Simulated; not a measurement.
Q: Li2O (anti-fluorite, Fm-3m) is relaxed with DFT-HSE06 with PAW potentials. What lattice parameters of the conventional cell result?

A: a = 4.567 Å.

Q: Is it a metal or does it have a gap at this level?

A: A gap of 6.66 eV, indirect.

Measured, for comparison: gap (eV) 8.00 [temperature not stated; as given in arXiv:1807.05623] against 6.66; a (Å) 4.573 [0 K or low temperature; as given in Alok Shukla, Michael Dolg, Peter Fulde et al., The Journal of Chemical Physics (1998), arXiv:cond-mat/9803380] against 4.567. The calculation is for a static lattice.

Symmetry was held in the HSE06 relaxation. The hybrid was solved on a coarse mesh, the path and, where they were found, the r²SCAN edge points; its band edges are the extreme levels among these.

Potentials: the later of the program's two PAW sets.
